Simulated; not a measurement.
# SiH₂O (triplet): PBE, r2SCAN, B97M-V, PBE0, B3LYP, r2SCAN0 over a scan of the distance O1–H3 along a hydrogen transfer, cc-pVTZ, part 2 of 3

Gaussian basis; cc-pVTZ, all electrons in the functionals. Earlier steps stand in the parts before.

## (12) B97M-V, 0.960 Å

in.yaml

```yaml
crystal:
  periodic: [false, false, false]
  atoms:
    - {symbol: O, position_ang: [-0.943555, -0.231644, 0.000000]}
    - {symbol: H, position_ang: [-1.192864, 0.694932, 0.000000]}
    - {symbol: H, position_ang: [0.015974, -0.231644, 0.000000]}
    - {symbol: Si, position_ang: [2.120445, -0.231644, 0.000000]}
basis:
  gaussian: {orbitals: cc-pVTZ}
magnetization: {spin_polarized: true, initial_magnetization: 2}
hamiltonian: {xc: {name: B97M-V}}
```

Started as:

```console
dft run in.yaml --threads 1 --pin off --events-out ev --progress --plain --max-ram 4096MiB --backend cpu
```

Standard output (excerpt; [...] marks lines left out):

```text
Functional definition: B97M-V
  name "B97M-V"
  cite "Mardirossian & Head-Gordon, J. Chem. Phys. 142, 074111 (2015) doi:10.1063/1.4907719"
  cite "Becke, J. Chem. Phys. 107, 8554 (1997) doi:10.1063/1.475007"
  cite "Vydrov & Van Voorhis, J. Chem. Phys. 133, 244103 (2010) doi:10.1063/1.3521275"
  # Of w^i u^j: cxij and so on, Table III.
[...]
  gx(w, u) = cx00 + cx01*u + cx02*u^2 + (cx10 + cx11*u)*w
[...]
  gos(w, u) = cos00 + cos01*u + cos03*u^3 + cos10*w + cos32*w^3*u^2
[...]
      + integral(e_c_pw_mod_opposite_spin*gos(b97_w_opposite, b97_u_opposite)) + vv10(b, c)
562 factors; their error is unknown
[...]
mean field -9951.81902836 eV, -365.7226037072 hartree, gradient 2.0e-6 eV, S^2 2.004325; 6 other end points of the search recorded, 0 dependent functions left out
reference -9951.81907225 eV, -365.7226053201 hartree; 13, 11 occupied and 79, 81 virtual orbitals, 562 factors
Total energy: -9951.81907225 eV, -365.7226053201 hartree
```

Wall time 34 s (1 thread of AMD EPYC 7R13, shared host); peak memory 0.25 GiB.

From the report: ⟨S²⟩ of the determinant 2.004 (pure triplet: 2.00).

## (13) B97M-V, 1.054 Å

in.yaml

```yaml
crystal:
  periodic: [false, false, false]
  atoms:
    - {symbol: O, position_ang: [-0.967173, -0.231644, 0.000000]}
    - {symbol: H, position_ang: [-1.216482, 0.694932, 0.000000]}
    - {symbol: H, position_ang: [0.086827, -0.231644, 0.000000]}
    - {symbol: Si, position_ang: [2.096827, -0.231644, 0.000000]}
basis:
  gaussian: {orbitals: cc-pVTZ}
magnetization: {spin_polarized: true, initial_magnetization: 2}
hamiltonian: {xc: {name: B97M-V}}
```

The command is unchanged.

Standard output (excerpt; [...] marks lines left out):

```text
Functional definition: B97M-V
  name "B97M-V"
  cite "Mardirossian & Head-Gordon, J. Chem. Phys. 142, 074111 (2015) doi:10.1063/1.4907719"
  cite "Becke, J. Chem. Phys. 107, 8554 (1997) doi:10.1063/1.475007"
  cite "Vydrov & Van Voorhis, J. Chem. Phys. 133, 244103 (2010) doi:10.1063/1.3521275"
  # Of w^i u^j: cxij and so on, Table III.
[...]
  gx(w, u) = cx00 + cx01*u + cx02*u^2 + (cx10 + cx11*u)*w
[...]
  gos(w, u) = cos00 + cos01*u + cos03*u^3 + cos10*w + cos32*w^3*u^2
[...]
      + integral(e_c_pw_mod_opposite_spin*gos(b97_w_opposite, b97_u_opposite)) + vv10(b, c)
562 factors; their error is unknown
[...]
mean field -9951.67285551 eV, -365.7172319538 hartree, gradient 1.4e-6 eV, S^2 2.004602; 6 other end points of the search recorded, 0 dependent functions left out
reference -9951.67289945 eV, -365.7172335686 hartree; 13, 11 occupied and 79, 81 virtual orbitals, 562 factors
Total energy: -9951.67289945 eV, -365.7172335686 hartree
```

Wall time 23 s (1 thread of AMD EPYC 7R13, shared host); peak memory 0.25 GiB.

From the report: ⟨S²⟩ of the determinant 2.005 (pure triplet: 2.00).

From 0.960 Å: +0.146 eV.

## (14) B97M-V, 1.244 Å

in.yaml

```yaml
crystal:
  periodic: [false, false, false]
  atoms:
    - {symbol: O, position_ang: [-1.014673, -0.231644, 0.000000]}
    - {symbol: H, position_ang: [-1.263982, 0.694932, 0.000000]}
    - {symbol: H, position_ang: [0.229327, -0.231644, 0.000000]}
    - {symbol: Si, position_ang: [2.049327, -0.231644, 0.000000]}
basis:
  gaussian: {orbitals: cc-pVTZ}
magnetization: {spin_polarized: true, initial_magnetization: 2}
hamiltonian: {xc: {name: B97M-V}}
```

Same command.

Standard output (excerpt; [...] marks lines left out):

```text
Functional definition: B97M-V
  name "B97M-V"
  cite "Mardirossian & Head-Gordon, J. Chem. Phys. 142, 074111 (2015) doi:10.1063/1.4907719"
  cite "Becke, J. Chem. Phys. 107, 8554 (1997) doi:10.1063/1.475007"
  cite "Vydrov & Van Voorhis, J. Chem. Phys. 133, 244103 (2010) doi:10.1063/1.3521275"
  # Of w^i u^j: cxij and so on, Table III.
[...]
  gx(w, u) = cx00 + cx01*u + cx02*u^2 + (cx10 + cx11*u)*w
[...]
  gos(w, u) = cos00 + cos01*u + cos03*u^3 + cos10*w + cos32*w^3*u^2
[...]
      + integral(e_c_pw_mod_opposite_spin*gos(b97_w_opposite, b97_u_opposite)) + vv10(b, c)
562 factors; their error is unknown
[...]
mean field -9951.03700677 eV, -365.6938649438 hartree, gradient 7.0e-6 eV, S^2 2.006582; 6 other end points of the search recorded, 0 dependent functions left out
reference -9951.03705063 eV, -365.6938665554 hartree; 13, 11 occupied and 79, 81 virtual orbitals, 562 factors
Total energy: -9951.03705063 eV, -365.6938665554 hartree
```

It took 26 s on 1 thread of AMD EPYC 7R13, shared host; peak memory 0.25 GiB.

From the report: ⟨S²⟩ of the determinant 2.007 (pure triplet: 2.00).

From 0.960 Å: +0.782 eV.

## (15) B97M-V, 1.434 Å

in.yaml

```yaml
crystal:
  periodic: [false, false, false]
  atoms:
    - {symbol: O, position_ang: [-1.062173, -0.231644, 0.000000]}
    - {symbol: H, position_ang: [-1.311482, 0.694932, 0.000000]}
    - {symbol: H, position_ang: [0.371827, -0.231644, 0.000000]}
    - {symbol: Si, position_ang: [2.001827, -0.231644, 0.000000]}
basis:
  gaussian: {orbitals: cc-pVTZ}
magnetization: {spin_polarized: true, initial_magnetization: 2}
hamiltonian: {xc: {name: B97M-V}}
```

The command is unchanged.

Standard output (excerpt; [...] marks lines left out):

```text
Functional definition: B97M-V
  name "B97M-V"
  cite "Mardirossian & Head-Gordon, J. Chem. Phys. 142, 074111 (2015) doi:10.1063/1.4907719"
  cite "Becke, J. Chem. Phys. 107, 8554 (1997) doi:10.1063/1.475007"
  cite "Vydrov & Van Voorhis, J. Chem. Phys. 133, 244103 (2010) doi:10.1063/1.3521275"
  # Of w^i u^j: cxij and so on, Table III.
[...]
  gx(w, u) = cx00 + cx01*u + cx02*u^2 + (cx10 + cx11*u)*w
[...]
  gos(w, u) = cos00 + cos01*u + cos03*u^3 + cos10*w + cos32*w^3*u^2
[...]
      + integral(e_c_pw_mod_opposite_spin*gos(b97_w_opposite, b97_u_opposite)) + vv10(b, c)
562 factors; their error is unknown
[...]
mean field -9950.57695536 eV, -365.6769583663 hartree, gradient 2.4e-6 eV, S^2 2.009655; 8 other end points of the search recorded, 0 dependent functions left out
reference -9950.57699872 eV, -365.6769599595 hartree; 13, 11 occupied and 79, 81 virtual orbitals, 562 factors
Total energy: -9950.57699872 eV, -365.6769599595 hartree
```

Run time: 26 s. Hardware: 1 thread of AMD EPYC 7R13, shared host; peak memory 0.25 GiB.

From the report: ⟨S²⟩ of the determinant 2.010 (pure triplet: 2.00).

From 0.960 Å: +1.242 eV.

## (16) B97M-V, 1.624 Å

in.yaml

```yaml
crystal:
  periodic: [false, false, false]
  atoms:
    - {symbol: O, position_ang: [-1.109673, -0.231644, 0.000000]}
    - {symbol: H, position_ang: [-1.358982, 0.694932, 0.000000]}
    - {symbol: H, position_ang: [0.514327, -0.231644, 0.000000]}
    - {symbol: Si, position_ang: [1.954327, -0.231644, 0.000000]}
basis:
  gaussian: {orbitals: cc-pVTZ}
magnetization: {spin_polarized: true, initial_magnetization: 2}
hamiltonian: {xc: {name: B97M-V}}
```

The command is unchanged.

Standard output (excerpt; [...] marks lines left out):

```text
Functional definition: B97M-V
  name "B97M-V"
  cite "Mardirossian & Head-Gordon, J. Chem. Phys. 142, 074111 (2015) doi:10.1063/1.4907719"
  cite "Becke, J. Chem. Phys. 107, 8554 (1997) doi:10.1063/1.475007"
  cite "Vydrov & Van Voorhis, J. Chem. Phys. 133, 244103 (2010) doi:10.1063/1.3521275"
  # Of w^i u^j: cxij and so on, Table III.
[...]
  gx(w, u) = cx00 + cx01*u + cx02*u^2 + (cx10 + cx11*u)*w
[...]
  gos(w, u) = cos00 + cos01*u + cos03*u^3 + cos10*w + cos32*w^3*u^2
[...]
      + integral(e_c_pw_mod_opposite_spin*gos(b97_w_opposite, b97_u_opposite)) + vv10(b, c)
562 factors; their error is unknown
[...]
mean field -9950.20650240 eV, -365.6633444708 hartree, gradient 5.3e-6 eV, S^2 2.009086; 6 other end points of the search recorded, 0 dependent functions left out
reference -9950.20654512 eV, -365.6633460410 hartree; 13, 11 occupied and 79, 81 virtual orbitals, 562 factors
Total energy: -9950.20654512 eV, -365.6633460410 hartree
```

Wall time 18 s (1 thread of AMD EPYC 7R13, shared host).

From the report: ⟨S²⟩ of the determinant 2.009 (pure triplet: 2.00).

From 0.960 Å: +1.613 eV.

## (17) PBE0, 0.960 Å

in.yaml

```yaml
crystal:
  periodic: [false, false, false]
  atoms:
    - {symbol: O, position_ang: [-0.943555, -0.231644, 0.000000]}
    - {symbol: H, position_ang: [-1.192864, 0.694932, 0.000000]}
    - {symbol: H, position_ang: [0.015974, -0.231644, 0.000000]}
    - {symbol: Si, position_ang: [2.120445, -0.231644, 0.000000]}
basis:
  gaussian: {orbitals: cc-pVTZ}
magnetization: {spin_polarized: true, initial_magnetization: 2}
hamiltonian: {xc: {name: PBE0}}
output: {orbitals: {seedname: orbitals}}
```

The command is unchanged.

Standard output (excerpt; [...] marks lines left out):

```text
Functional definition: PBE0
  name "PBE0"
  cite "Adamo & Barone, J. Chem. Phys. 110, 6158 (1999) doi:10.1063/1.478522"
  cite "Perdew, Burke & Ernzerhof, Phys. Rev. Lett. 77, 3865 (1996) doi:10.1103/PhysRevLett.77.3865"
  parent pbe
[...]
571 factors; their error is unknown
[...]
mean field -9949.17804315 eV, -365.6255492907 hartree, gradient 5.5e-6 eV, S^2 2.005735; 2 other end points of the search recorded, 0 dependent functions left out
reference -9949.17806638 eV, -365.6255501444 hartree; 13, 11 occupied and 79, 81 virtual orbitals, 571 factors
Total energy: -9949.17806638 eV, -365.6255501444 hartree
```

Run time: 3.9 s. Hardware: 1 thread of AMD EPYC 7R13, shared host.

From the report: ⟨S²⟩ of the determinant 2.006 (pure triplet: 2.00).

## (18) PBE0, 1.054 Å

in.yaml

```yaml
crystal:
  periodic: [false, false, false]
  atoms:
    - {symbol: O, position_ang: [-0.967173, -0.231644, 0.000000]}
    - {symbol: H, position_ang: [-1.216482, 0.694932, 0.000000]}
    - {symbol: H, position_ang: [0.086827, -0.231644, 0.000000]}
    - {symbol: Si, position_ang: [2.096827, -0.231644, 0.000000]}
basis:
  gaussian: {orbitals: cc-pVTZ}
magnetization: {spin_polarized: true, initial_magnetization: 2}
hamiltonian: {xc: {name: PBE0}}
output: {orbitals: {seedname: orbitals}}
```

The command is unchanged.

Standard output (excerpt; [...] marks lines left out):

```text
Functional definition: PBE0
  name "PBE0"
  cite "Adamo & Barone, J. Chem. Phys. 110, 6158 (1999) doi:10.1063/1.478522"
  cite "Perdew, Burke & Ernzerhof, Phys. Rev. Lett. 77, 3865 (1996) doi:10.1103/PhysRevLett.77.3865"
  parent pbe
[...]
571 factors; their error is unknown
[...]
mean field -9949.03600455 eV, -365.6203294683 hartree, gradient 2.8e-6 eV, S^2 2.006189; 2 other end points of the search recorded, 0 dependent functions left out
reference -9949.03602777 eV, -365.6203303216 hartree; 13, 11 occupied and 79, 81 virtual orbitals, 571 factors
Total energy: -9949.03602777 eV, -365.6203303216 hartree
```

Run time: 4 s. Hardware: 1 thread of AMD EPYC 7R13, shared host.

From the report: ⟨S²⟩ of the determinant 2.006 (pure triplet: 2.00).

From 0.960 Å: +0.142 eV.

## (19) PBE0, 1.244 Å

in.yaml

```yaml
crystal:
  periodic: [false, false, false]
  atoms:
    - {symbol: O, position_ang: [-1.014673, -0.231644, 0.000000]}
    - {symbol: H, position_ang: [-1.263982, 0.694932, 0.000000]}
    - {symbol: H, position_ang: [0.229327, -0.231644, 0.000000]}
    - {symbol: Si, position_ang: [2.049327, -0.231644, 0.000000]}
basis:
  gaussian: {orbitals: cc-pVTZ}
magnetization: {spin_polarized: true, initial_magnetization: 2}
hamiltonian: {xc: {name: PBE0}}
output: {forces: true, orbitals: {seedname: orbitals}}
```

The command is unchanged.

Standard output (excerpt; [...] marks lines left out):

```text
Functional definition: PBE0
  name "PBE0"
  cite "Adamo & Barone, J. Chem. Phys. 110, 6158 (1999) doi:10.1063/1.478522"
  cite "Perdew, Burke & Ernzerhof, Phys. Rev. Lett. 77, 3865 (1996) doi:10.1103/PhysRevLett.77.3865"
  parent pbe
[...]
571 factors; their error is unknown
[...]
mean field -9948.32637434 eV, -365.5942510392 hartree, gradient 9.2e-6 eV, S^2 2.010234; 2 other end points of the search recorded, 0 dependent functions left out
[...]
Total energy: -9948.32639736 eV, -365.5942518851 hartree
Atom 0 at    -1.014673    -0.231644     0.000000 Å, force     3.096751    -0.474970    -0.000000 eV/Å
Atom 1 at    -1.263982     0.694932     0.000000 Å, force     0.272540     0.245635     0.000000 eV/Å
Atom 2 at     0.229327    -0.231644     0.000000 Å, force    -3.785417     0.213688     0.000000 eV/Å
Atom 3 at     2.049327    -0.231644     0.000000 Å, force     0.416126     0.015646    -0.000000 eV/Å
Dipole moment:     0.458008     0.279280    -0.000000 e Å
```

Run time: 4.1 s. Hardware: 1 thread of AMD EPYC 7R13, shared host.

From the report: ⟨S²⟩ of the determinant 2.010 (pure triplet: 2.00).

From 0.960 Å: +0.852 eV.

## (20) PBE0, 1.434 Å

in.yaml

```yaml
crystal:
  periodic: [false, false, false]
  atoms:
    - {symbol: O, position_ang: [-1.062173, -0.231644, 0.000000]}
    - {symbol: H, position_ang: [-1.311482, 0.694932, 0.000000]}
    - {symbol: H, position_ang: [0.371827, -0.231644, 0.000000]}
    - {symbol: Si, position_ang: [2.001827, -0.231644, 0.000000]}
basis:
  gaussian: {orbitals: cc-pVTZ}
magnetization: {spin_polarized: true, initial_magnetization: 2}
hamiltonian: {xc: {name: PBE0}}
output: {orbitals: {seedname: orbitals}}
```

Same command.

Standard output (excerpt; [...] marks lines left out):

```text
Functional definition: PBE0
  name "PBE0"
  cite "Adamo & Barone, J. Chem. Phys. 110, 6158 (1999) doi:10.1063/1.478522"
  cite "Perdew, Burke & Ernzerhof, Phys. Rev. Lett. 77, 3865 (1996) doi:10.1103/PhysRevLett.77.3865"
  parent pbe
[...]
571 factors; their error is unknown
[...]
mean field -9947.75246993 eV, -365.5731604410 hartree, gradient 6.0e-6 eV, S^2 2.015107; 3 other end points of the search recorded, 0 dependent functions left out
reference -9947.75249255 eV, -365.5731612724 hartree; 13, 11 occupied and 79, 81 virtual orbitals, 571 factors
Total energy: -9947.75249255 eV, -365.5731612724 hartree
```

Run time: 4 s. Hardware: 1 thread of AMD EPYC 7R13, shared host.

From the report: ⟨S²⟩ of the determinant 2.015 (pure triplet: 2.00).

From 0.960 Å: +1.426 eV.

## (21) PBE0, 1.624 Å

in.yaml

```yaml
crystal:
  periodic: [false, false, false]
  atoms:
    - {symbol: O, position_ang: [-1.109673, -0.231644, 0.000000]}
    - {symbol: H, position_ang: [-1.358982, 0.694932, 0.000000]}
    - {symbol: H, position_ang: [0.514327, -0.231644, 0.000000]}
    - {symbol: Si, position_ang: [1.954327, -0.231644, 0.000000]}
basis:
  gaussian: {orbitals: cc-pVTZ}
magnetization: {spin_polarized: true, initial_magnetization: 2}
hamiltonian: {xc: {name: PBE0}}
output: {forces: true, orbitals: {seedname: orbitals}}
```

Launched as before.

Standard output (excerpt; [...] marks lines left out):

```text
Functional definition: PBE0
  name "PBE0"
  cite "Adamo & Barone, J. Chem. Phys. 110, 6158 (1999) doi:10.1063/1.478522"
  cite "Perdew, Burke & Ernzerhof, Phys. Rev. Lett. 77, 3865 (1996) doi:10.1103/PhysRevLett.77.3865"
  parent pbe
[...]
571 factors; their error is unknown
[...]
mean field -9947.31182603 eV, -365.5569670766 hartree, gradient 9.1e-6 eV, S^2 2.011528; 3 other end points of the search recorded, 0 dependent functions left out
[...]
Total energy: -9947.31184826 eV, -365.5569678936 hartree
Atom 0 at    -1.109673    -0.231644     0.000000 Å, force     0.431295    -0.664015    -0.000000 eV/Å
Atom 1 at    -1.358982     0.694932     0.000000 Å, force     0.164539     0.507517    -0.000000 eV/Å
Atom 2 at     0.514327    -0.231644     0.000000 Å, force    -3.000061     0.139252     0.000000 eV/Å
Atom 3 at     1.954327    -0.231644     0.000000 Å, force     2.404227     0.017246    -0.000000 eV/Å
Dipole moment:     0.230555     0.284424     0.000000 e Å
```

Wall time 4.2 s (1 thread of AMD EPYC 7R13, shared host).

From the report: ⟨S²⟩ of the determinant 2.012 (pure triplet: 2.00).

From 0.960 Å: +1.866 eV.

## (22) B3LYP, 0.960 Å

in.yaml

```yaml
crystal:
  periodic: [false, false, false]
  atoms:
    - {symbol: O, position_ang: [-0.943555, -0.231644, 0.000000]}
    - {symbol: H, position_ang: [-1.192864, 0.694932, 0.000000]}
    - {symbol: H, position_ang: [0.015974, -0.231644, 0.000000]}
    - {symbol: Si, position_ang: [2.120445, -0.231644, 0.000000]}
basis:
  gaussian: {orbitals: cc-pVTZ}
magnetization: {spin_polarized: true, initial_magnetization: 2}
hamiltonian: {xc: {name: B3LYP}}
```

Launched as before.

Standard output (excerpt; [...] marks lines left out):

```text
Functional definition: B3LYP
  name "B3LYP"
  cite "Stephens, Devlin, Chabalowski & Frisch, J. Phys. Chem. 98, 11623 (1994) doi:10.1021/j100096a001"
  cite "Becke, Phys. Rev. A 38, 3098 (1988) doi:10.1103/PhysRevA.38.3098"
  cite "Lee, Yang & Parr, Phys. Rev. B 37, 785 (1988) doi:10.1103/PhysRevB.37.785"
  cite "Vosko, Wilk & Nusair, Can. J. Phys. 58, 1200 (1980) doi:10.1139/p80-159"
[...]
571 factors; their error is unknown
[...]
mean field -9955.34874620 eV, -365.8523184450 hartree, gradient 2.7e-6 eV, S^2 2.004170; 6 other end points of the search recorded, 0 dependent functions left out
reference -9955.34893367 eV, -365.8523253345 hartree; 13, 11 occupied and 79, 81 virtual orbitals, 571 factors
Total energy: -9955.34893367 eV, -365.8523253345 hartree
```

Wall time 8.5 s (1 thread of AMD EPYC 7R13, shared host).

From the report: ⟨S²⟩ of the determinant 2.004 (pure triplet: 2.00).

(Continued in part 3 of 3.)
